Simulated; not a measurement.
# AlNH (quartet): from Hartree-Fock to the top rungs at distance N2–H3 = 2.249 Å, 6-31G

Aim: climb from Hartree-Fock through coupled cluster and multireference methods for AlNH (quartet) at one geometry and basis, and see what each rung misses.

The runs use an electronic-structure code, Gaussian basis; 6-31G, core rule «outside noble gas», up to 6 orbitals frozen.

The runs, in order: UHF; CCSD(T) on ROHF; CCSD(T) on UHF; BCCD(T) on ROHF; CISD; CCSDT(Q) on ROHF; CCSDT(Q) on UHF; CCSDTQ on ROHF; CASSCF and MRCISD+Q, 5 electrons in 5 orbitals; CASSCF and NEVPT2, 5 electrons in 5 orbitals; CASSCF and MRCISD+Q, 9 electrons in 9 orbitals; CASSCF and MRCISD+Q(relaxed), 9 electrons in 9 orbitals; CASSCF and NEVPT2, 9 electrons in 9 orbitals; Full CI.

20 further runs of the same task are left out: 6 for a known fault of the program, 12 that didn't finish, 2 set aside as unsound or not needed.

## Step 1: The system

The geometry derives from a PBE0/def2-TZVP stationary point (not a proven minimum). One bond is set to the value named and the two fragments are kept rigid.

3 atoms, charge 0, spin multiplicity 4.

Atoms are counted from 1 here; the program's logs count them from 0.

Bond lengths: Al1–N2 1.909 Å.

In the tables R marks a restricted open-shell determinant and U an unrestricted one; 'pair' is the active space of 5 electrons in 5 orbitals; 'valence' is the active space of 9 electrons in 9 orbitals; energies count from the table's Hartree-Fock row.

## Step 2: UHF

in.yaml

```yaml
crystal:
  periodic: [false, false, false]
  atoms:
    - {symbol: Al, position_ang: [0.000000, -0.004917, 0.701378]}
    - {symbol: N, position_ang: [0.000000, 0.147844, -1.201471]}
    - {symbol: H, position_ang: [0.000000, -1.922851, -2.079096]}
basis:
  gaussian: {orbitals: 6-31G}
magnetization: {spin_polarized: true, initial_magnetization: 3}
hamiltonian: {xc: hf}
output: {orbitals: {seedname: orbitals}}
```

On the command line:

```sh
dft run in.yaml --threads 1 --pin off --events-out ev --progress --plain --max-ram 2393MiB
```

Output:

```text
Functional definition: HF
  name "HF"
  cite "Fock, Z. Phys. 61, 126 (1930) doi:10.1007/BF01340294"
  parent pbe
  exchange = exact_x
  correlation = 0
302 factors; integrals over basis functions are off by at most 2.0e-4 eV
mean field evaluation 1: about -8071.5969 eV, gradient 1.3e1 eV
mean field evaluation 2: about -8071.6391 eV, gradient 1.3e1 eV
mean field evaluation 4: about -8074.0358 eV, gradient 3.2e0 eV
mean field evaluation 8: about -8074.4674 eV, gradient 5.1e-1 eV
mean field evaluation 16: about -8074.7016 eV, gradient 2.7e-2 eV
mean field evaluation 32: about -8074.5681 eV, gradient 7.3e-1 eV
mean field evaluation 64: about -8071.7770 eV, gradient 7.8e0 eV
mean field evaluation 96: about -8074.5633 eV, gradient 4.6e-1 eV
mean field evaluation 128: about -8074.6953 eV, gradient 8.2e-2 eV
mean field evaluation 160: about -8074.6364 eV, gradient 1.4e-1 eV
mean field evaluation 192: about -8069.8777 eV, gradient 5.0e0 eV
mean field evaluation 224: about -8074.4282 eV, gradient 5.2e-1 eV
mean field evaluation 256: about -8071.9383 eV, gradient 9.8e-1 eV
mean field evaluation 288: about -8066.4738 eV, gradient 9.2e0 eV
mean field -8074.70166173 eV, -296.7398128393 hartree, gradient 4.7e-6 eV, S^2 3.906638; 8 other end points of the search recorded, 0 dependent functions left out
reference -8074.70166173 eV, -296.7398128393 hartree; 12, 9 occupied and 12, 15 virtual orbitals, 302 factors
Total energy: -8074.70166173 eV, -296.7398128393 hartree
```

Run time: 0.42 s. Hardware: 1 thread of Arm Neoverse V2, shared host.

From the report: ⟨S²⟩ of the determinant 3.907 (pure quartet: 3.75).

## Step 3: CCSD(T) on ROHF

in.yaml, as its differences from that of step 2:

```diff
@@ -8,4 +8,3 @@
   gaussian: {orbitals: 6-31G}
-magnetization: {spin_polarized: true, initial_magnetization: 3}
-hamiltonian: {xc: hf}
-output: {orbitals: {seedname: orbitals}}
+magnetization: {spin_polarized: false, initial_magnetization: 3}
+correlation: {method: ccsd_t, electrons: outside_noble_gas}
```

Same command.

Output (excerpt; [...] marks lines left out):

```text
Functional definition: HF
  name "HF"
  cite "Fock, Z. Phys. 61, 126 (1930) doi:10.1007/BF01340294"
  parent pbe
[...]
302 factors; integrals over basis functions are off by at most 2.0e-4 eV
[...]
mean field -8074.57033246 eV, -296.7349865775 hartree, gradient 1.5e-6 eV, S^2 3.750000; 17 other end points of the search recorded, 0 dependent functions left out
[...]
determinant -8074.57033246 eV, -296.7349865775 hartree, with singles and doubles -8077.44373873 eV, -296.8405823104 hartree
determinant -8074.12145350 eV, -296.7184905800 hartree, with singles and doubles -8077.49234015 eV, -296.8423683797 hartree
determinant -8073.99486902 eV, -296.7138386863 hartree, with singles and doubles -8077.32478566 eV, -296.8362108657 hartree
determinant -8069.54337279 eV, -296.5502492172 hartree, with singles and doubles -8073.30968414 eV, -296.6886586061 hartree
determinant -8074.57033246 eV, -296.7349865775 hartree, with singles and doubles -8077.36641811 eV, -296.8377408301 hartree
determinant -8074.12145350 eV, -296.7184905800 hartree, with singles and doubles -8077.56430757 eV, -296.8450131334 hartree
determinant -8073.99486902 eV, -296.7138386863 hartree, with singles and doubles -8077.34200319 eV, -296.8368435982 hartree
6 core orbitals not correlated: weight in the atoms' cores, before any rotation towards them, 1.000 or more for the frozen orbitals, at most 0.000 for the correlated occupied ones
reference -8074.12145350 eV, -296.7184905800 hartree; 6, 3 occupied and 12, 15 virtual orbitals, 302 factors
second order -2.44455378 eV of doubles, -0.06906014 eV of singles
cycle   1  -3.44285652 eV  change   -2.5e-6 eV  update   4.9e-6
perturbative correction -0.12089410 eV, -0.0044427764 hartree
Total energy: -8077.68520412 eV, -296.8494559998 hartree
```

It took 1.5 s on 1 thread of Arm Neoverse V2, shared host.

From the report: correlation -3.5638 eV; T1 0.168; largest double amplitude 0.10.

## Step 4: CCSD(T) on UHF

in.yaml, as its differences from that of step 3:

```diff
@@ -8,3 +8,3 @@
   gaussian: {orbitals: 6-31G}
-magnetization: {spin_polarized: false, initial_magnetization: 3}
+magnetization: {spin_polarized: true, initial_magnetization: 3}
 correlation: {method: ccsd_t, electrons: outside_noble_gas}
```

Launched as before.

Output (excerpt; [...] marks lines left out):

```text
Functional definition: HF
  name "HF"
  cite "Fock, Z. Phys. 61, 126 (1930) doi:10.1007/BF01340294"
  parent pbe
[...]
302 factors; integrals over basis functions are off by at most 2.0e-4 eV
[...]
mean field -8074.70166173 eV, -296.7398128393 hartree, gradient 2.9e-6 eV, S^2 3.906637; 20 other end points of the search recorded, 0 dependent functions left out
determinant -8074.70166173 eV, -296.7398128393 hartree, with singles and doubles -8077.51055427 eV, -296.8430377360 hartree
determinant -8074.35431435 eV, -296.7270480585 hartree, with singles and doubles -8077.50061203 eV, -296.8426723656 hartree
determinant -8074.18261772 eV, -296.7207383235 hartree, with singles and doubles -8077.33698586 eV, -296.8366592146 hartree
determinant -8071.74420920 eV, -296.6311284633 hartree, with singles and doubles -8074.19854586 eV, -296.7213236720 hartree
[...]
determinant -8071.51331834 eV, -296.6226433808 hartree, with singles and doubles -8074.60962963 eV, -296.7364307219 hartree
determinant -8074.70166173 eV, -296.7398128393 hartree, with singles and doubles -8077.58142405 eV, -296.8456421525 hartree
determinant -8074.35431435 eV, -296.7270480585 hartree, with singles and doubles -8077.56766600 eV, -296.8451365533 hartree
determinant -8074.18261772 eV, -296.7207383235 hartree, with singles and doubles -8077.34821735 eV, -296.8370719645 hartree
6 core orbitals not correlated: weight in the atoms' cores, before any rotation towards them, 1.000 or more for the frozen orbitals, at most 0.000 for the correlated occupied ones
reference -8074.70166173 eV, -296.7398128393 hartree; 6, 3 occupied and 12, 15 virtual orbitals, 302 factors
second order -2.12583920 eV of doubles, -0.00000000 eV of singles
cycle   1  -2.87976431 eV  change   -2.0e-6 eV  update   6.3e-6
perturbative correction -0.09302478 eV, -0.0034185977 hartree
Total energy: -8077.67445082 eV, -296.8490608234 hartree
```

Wall time 2.2 s (1 thread of Arm Neoverse V2, shared host).

From the report: ⟨S²⟩ of the determinant 3.907 (pure quartet: 3.75); correlation -2.9728 eV; T1 0.144; largest double amplitude 0.08.

## Step 5: BCCD(T) on ROHF

in.yaml, as its differences from that of step 4:

```diff
@@ -8,3 +8,3 @@
   gaussian: {orbitals: 6-31G}
-magnetization: {spin_polarized: true, initial_magnetization: 3}
-correlation: {method: ccsd_t, electrons: outside_noble_gas}
+magnetization: {spin_polarized: false, initial_magnetization: 3}
+correlation: {method: bccd_t, electrons: outside_noble_gas}
```

The command is unchanged.

Output (excerpt; [...] marks lines left out):

```text
Functional definition: HF
  name "HF"
  cite "Fock, Z. Phys. 61, 126 (1930) doi:10.1007/BF01340294"
  parent pbe
[...]
302 factors; integrals over basis functions are off by at most 2.0e-4 eV
[...]
mean field -8074.57033246 eV, -296.7349865775 hartree, gradient 1.5e-6 eV, S^2 3.750000; 17 other end points of the search recorded, 0 dependent functions left out
[...]
determinant -8074.57033246 eV, -296.7349865775 hartree, with singles and doubles -8077.44373873 eV, -296.8405823104 hartree
determinant -8074.12145350 eV, -296.7184905800 hartree, with singles and doubles -8077.49234015 eV, -296.8423683797 hartree
determinant -8073.99486902 eV, -296.7138386863 hartree, with singles and doubles -8077.32478566 eV, -296.8362108657 hartree
determinant -8069.54337279 eV, -296.5502492172 hartree, with singles and doubles -8073.30968414 eV, -296.6886586061 hartree
determinant -8074.57033246 eV, -296.7349865775 hartree, with singles and doubles -8077.36641811 eV, -296.8377408301 hartree
determinant -8074.12145350 eV, -296.7184905800 hartree, with singles and doubles -8077.56430757 eV, -296.8450131334 hartree
determinant -8073.99486902 eV, -296.7138386863 hartree, with singles and doubles -8077.34200319 eV, -296.8368435982 hartree
6 core orbitals not correlated: weight in the atoms' cores, before any rotation towards them, 1.000 or more for the frozen orbitals, at most 0.000 for the correlated occupied ones
reference -8074.12145350 eV, -296.7184905800 hartree; 6, 3 occupied and 12, 15 virtual orbitals, 302 factors
second order -2.44455378 eV of doubles, -0.06906014 eV of singles
cycle   1  -3.40142740 eV  change    4.1e-2 eV  update   1.1e-1
[...]
cycle  24  -3.42307869 eV  change    9.8e-6 eV  update   1.0e-5
perturbative correction -0.13589952 eV, -0.0049942154 hartree
Total energy: -8077.68043172 eV, -296.8492806171 hartree
```

Run time: 1.6 s. Hardware: 1 thread of Arm Neoverse V2, shared host.

From the report: correlation -3.5590 eV; largest double amplitude 0.07.

## Step 6: CISD

in.yaml, as its differences from that of step 5:

```diff
@@ -9,2 +9,2 @@
 magnetization: {spin_polarized: false, initial_magnetization: 3}
-correlation: {method: bccd_t, electrons: outside_noble_gas}
+correlation: {active_space: {ras: {orbitals: [3, 3, 12], electrons: 9, max_holes: 2, max_particles: 2}, fixed_orbitals: true}}
```

The command is unchanged.

Output (excerpt; [...] marks lines left out):

```text
Functional definition: HF
  name "HF"
  cite "Fock, Z. Phys. 61, 126 (1930) doi:10.1007/BF01340294"
  parent pbe
[...]
302 factors; integrals over basis functions are off by at most 2.0e-4 eV
[...]
mean field -8074.57033246 eV, -296.7349865775 hartree, gradient 1.5e-6 eV, S^2 3.750000; 17 other end points of the search recorded, 0 dependent functions left out
reference -8074.57033246 eV, -296.7349865775 hartree; 12, 9 occupied and 12, 15 virtual orbitals, 302 factors
state -8077.30343027 eV, -296.8354260695 hartree
Total energy: -8077.30343027 eV, -296.8354260695 hartree
```

It took 0.87 s on 1 thread of Arm Neoverse V2, shared host.

From the report: 9,322 determinants.

## Step 7: CCSDT(Q) on ROHF

in.yaml, as its differences from that of step 6:

```diff
@@ -9,2 +9,2 @@
 magnetization: {spin_polarized: false, initial_magnetization: 3}
-correlation: {active_space: {ras: {orbitals: [3, 3, 12], electrons: 9, max_holes: 2, max_particles: 2}, fixed_orbitals: true}}
+correlation: {method: ccsdt_q, electrons: outside_noble_gas}
```

Same command.

Output (excerpt; [...] marks lines left out):

```text
Functional definition: HF
  name "HF"
  cite "Fock, Z. Phys. 61, 126 (1930) doi:10.1007/BF01340294"
  parent pbe
[...]
516 factors; integrals over basis functions are off by at most 1.3e-7 eV
[...]
mean field -8074.57053253 eV, -296.7349939298 hartree, gradient 1.4e-6 eV, S^2 3.750000; 17 other end points of the search recorded, 0 dependent functions left out
[...]
determinant -8074.57053253 eV, -296.7349939298 hartree, with singles and doubles -8077.44394355 eV, -296.8405898373 hartree
determinant -8074.12165790 eV, -296.7184980917 hartree, with singles and doubles -8077.49253496 eV, -296.8423755387 hartree
determinant -8073.99507175 eV, -296.7138461363 hartree, with singles and doubles -8077.32498073 eV, -296.8362180343 hartree
determinant -8069.54360603 eV, -296.5502577885 hartree, with singles and doubles -8073.30992926 eV, -296.6886676141 hartree
determinant -8074.57053253 eV, -296.7349939298 hartree, with singles and doubles -8077.36662500 eV, -296.8377484331 hartree
determinant -8074.12165790 eV, -296.7184980917 hartree, with singles and doubles -8077.56450568 eV, -296.8450204138 hartree
determinant -8073.99507175 eV, -296.7138461363 hartree, with singles and doubles -8077.34219823 eV, -296.8368507658 hartree
6 core orbitals not correlated: weight in the atoms' cores, before any rotation towards them, 1.000 or more for the frozen orbitals, at most 0.000 for the correlated occupied ones
reference -8074.12165790 eV, -296.7184980917 hartree; 6, 3 occupied and 12, 15 virtual orbitals, 516 factors
second order -2.44456363 eV of doubles, -0.06905743 eV of singles
cycle   1  -2.86402850 eV  change   -3.5e-1 eV  update   1.1e-1
[...]
cycle  40  -3.59698762 eV  change   -5.8e-7 eV  update   4.3e-7
perturbative correction -0.02450379 eV, -0.0009004977 hartree
Total energy: -8077.74314932 eV, -296.8515854464 hartree
```

It took 4.2 s on 1 thread of Arm Neoverse V2, shared host.

From the report: correlation -3.6215 eV; T1 0.158; largest double amplitude 0.10.

## Step 8: CCSDT(Q) on UHF

in.yaml, as its differences from that of step 7:

```diff
@@ -8,3 +8,3 @@
   gaussian: {orbitals: 6-31G}
-magnetization: {spin_polarized: false, initial_magnetization: 3}
+magnetization: {spin_polarized: true, initial_magnetization: 3}
 correlation: {method: ccsdt_q, electrons: outside_noble_gas}
```

Same command.

Output (excerpt; [...] marks lines left out):

```text
Functional definition: HF
  name "HF"
  cite "Fock, Z. Phys. 61, 126 (1930) doi:10.1007/BF01340294"
  parent pbe
[...]
516 factors; integrals over basis functions are off by at most 1.3e-7 eV
[...]
mean field -8074.70185638 eV, -296.7398199924 hartree, gradient 3.1e-6 eV, S^2 3.906637; 20 other end points of the search recorded, 0 dependent functions left out
determinant -8074.70185638 eV, -296.7398199924 hartree, with singles and doubles -8077.51075490 eV, -296.8430451093 hartree
determinant -8074.35450962 eV, -296.7270552346 hartree, with singles and doubles -8077.50080991 eV, -296.8426796374 hartree
determinant -8074.18280951 eV, -296.7207453718 hartree, with singles and doubles -8077.33717862 eV, -296.8366662984 hartree
determinant -8071.74445357 eV, -296.6311374440 hartree, with singles and doubles -8074.19880863 eV, -296.7213333287 hartree
[...]
determinant -8074.70185638 eV, -296.7398199924 hartree, with singles and doubles -8077.58162110 eV, -296.8456493939 hartree
determinant -8074.35450962 eV, -296.7270552346 hartree, with singles and doubles -8077.56786271 eV, -296.8451437823 hartree
determinant -8074.18280951 eV, -296.7207453718 hartree, with singles and doubles -8077.34841215 eV, -296.8370791233 hartree
6 core orbitals not correlated: weight in the atoms' cores, before any rotation towards them, 1.000 or more for the frozen orbitals, at most 0.000 for the correlated occupied ones
reference -8074.70185638 eV, -296.7398199924 hartree; 6, 3 occupied and 12, 15 virtual orbitals, 516 factors
second order -2.12585359 eV of doubles, -0.00000000 eV of singles
cycle   1  -2.46931406 eV  change   -3.4e-1 eV  update   8.3e-2
[...]
cycle  46  -3.02091663 eV  change    1.7e-7 eV  update   1.4e-7
perturbative correction -0.03129677 eV, -0.0011501351 hartree
Total energy: -8077.75406978 eV, -296.8519867661 hartree
```

It took 5.5 s on 1 thread of Arm Neoverse V2, shared host.

From the report: ⟨S²⟩ of the determinant 3.907 (pure quartet: 3.75); correlation -3.0522 eV; T1 0.211; largest double amplitude 0.11.

## Step 9: CCSDTQ on ROHF

in.yaml, as its differences from that of step 8:

```diff
@@ -8,3 +8,3 @@
   gaussian: {orbitals: 6-31G}
-magnetization: {spin_polarized: true, initial_magnetization: 3}
-correlation: {method: ccsdt_q, electrons: outside_noble_gas}
+magnetization: {spin_polarized: false, initial_magnetization: 3}
+correlation: {method: ccsdtq, electrons: outside_noble_gas}
```

The command is unchanged.

Output (excerpt; [...] marks lines left out):

```text
Functional definition: HF
  name "HF"
  cite "Fock, Z. Phys. 61, 126 (1930) doi:10.1007/BF01340294"
  parent pbe
[...]
516 factors; integrals over basis functions are off by at most 1.3e-7 eV
[...]
mean field -8074.57053253 eV, -296.7349939298 hartree, gradient 1.4e-6 eV, S^2 3.750000; 17 other end points of the search recorded, 0 dependent functions left out
[...]
determinant -8074.57053253 eV, -296.7349939298 hartree, with singles and doubles -8077.44394355 eV, -296.8405898373 hartree
determinant -8074.12165790 eV, -296.7184980917 hartree, with singles and doubles -8077.49253496 eV, -296.8423755387 hartree
determinant -8073.99507175 eV, -296.7138461363 hartree, with singles and doubles -8077.32498073 eV, -296.8362180343 hartree
determinant -8069.54360603 eV, -296.5502577885 hartree, with singles and doubles -8073.30992926 eV, -296.6886676141 hartree
determinant -8074.57053253 eV, -296.7349939298 hartree, with singles and doubles -8077.36662500 eV, -296.8377484331 hartree
determinant -8074.12165790 eV, -296.7184980917 hartree, with singles and doubles -8077.56450568 eV, -296.8450204138 hartree
determinant -8073.99507175 eV, -296.7138461363 hartree, with singles and doubles -8077.34219823 eV, -296.8368507658 hartree
6 core orbitals not correlated: weight in the atoms' cores, before any rotation towards them, 1.000 or more for the frozen orbitals, at most 0.000 for the correlated occupied ones
reference -8074.12165790 eV, -296.7184980917 hartree; 6, 3 occupied and 12, 15 virtual orbitals, 516 factors
second order -2.44456363 eV of doubles, -0.06905743 eV of singles
cycle   1  -2.86402850 eV  change   -3.5e-1 eV  update   1.1e-1
[...]
cycle  54  -3.61450785 eV  change   -2.8e-7 eV  update   2.3e-7
Total energy: -8077.73616576 eV, -296.8513288054 hartree
```

Run time: 52 s. Hardware: 1 thread of Arm Neoverse V2, shared host; peak memory 0.26 GiB.

From the report: correlation -3.6145 eV; T1 0.156; largest double amplitude 0.10.

## Step 10: CASSCF and MRCISD+Q, 5 electrons in 5 orbitals

in.yaml, as its differences from that of step 9:

```diff
@@ -9,2 +9,2 @@
 magnetization: {spin_polarized: false, initial_magnetization: 3}
-correlation: {method: ccsdtq, electrons: outside_noble_gas}
+correlation: {method: fic_mrcisd_q, electrons: outside_noble_gas, active_space: {window: {electrons: 5, orbitals: 5}}}
```

Same command.

Output (excerpt; [...] marks lines left out):

```text
Functional definition: HF
  name "HF"
  cite "Fock, Z. Phys. 61, 126 (1930) doi:10.1007/BF01340294"
  parent pbe
[...]
302 factors; integrals over basis functions are off by at most 2.0e-4 eV
[...]
mean field -8074.57033246 eV, -296.7349865775 hartree, gradient 1.5e-6 eV, S^2 3.750000; 17 other end points of the search recorded, 0 dependent functions left out
reference -8074.57033246 eV, -296.7349865775 hartree; 12, 9 occupied and 12, 15 virtual orbitals, 302 factors
state -8075.02439354 eV, -296.7516730143 hartree
contracted CI cycle   1: correlation 0.00000000 eV, 0.0000000000 hartree, residual 1.07e1 eV
contracted CI cycle   2: correlation -2.10355521 eV, -0.0773042280 hartree, residual 2.69e0 eV
contracted CI cycle   3: correlation -2.28014619 eV, -0.0837938270 hartree, residual 9.59e-1 eV
[...]
contracted CI cycle   6: correlation -2.41156256 eV, -0.0886232895 hartree, residual 6.56e-2 eV
contracted CI cycle   7: correlation -2.41176876 eV, -0.0886308671 hartree, residual 4.35e-2 eV
contracted CI cycle   8: correlation -2.41186287 eV, -0.0886343256 hartree, residual 3.23e-2 eV
contracted CI cycle   9: correlation -2.41190913 eV, -0.0886360258 hartree, residual 1.93e-2 eV
contracted CI cycle  10: correlation -2.41192180 eV, -0.0886364912 hartree, residual 9.01e-3 eV
contracted CI cycle  11: correlation -2.41192435 eV, -0.0886365850 hartree, residual 3.76e-3 eV
contracted CI cycle  12: correlation -2.41192485 eV, -0.0886366036 hartree, residual 1.84e-3 eV
contracted CI cycle  13: correlation -2.41192498 eV, -0.0886366081 hartree, residual 9.37e-4 eV
state -8074.91727524 eV, -296.7477364896 hartree; corrected -8077.49279553 eV, -296.8423851143 hartree
state -8075.02439354 eV, -296.7516730143 hartree; corrected -8077.51915091 eV, -296.8433536568 hartree
[...]
Total energy: -8077.51915091 eV, -296.8433536568 hartree
```

Wall time 1.6 s (1 thread of Arm Neoverse V2, shared host).

From the report: 17 determinants; active occupations 1.97, 1.00, 1.00, 1.00, 0.03.

(Part 1 of 2 ends here.)
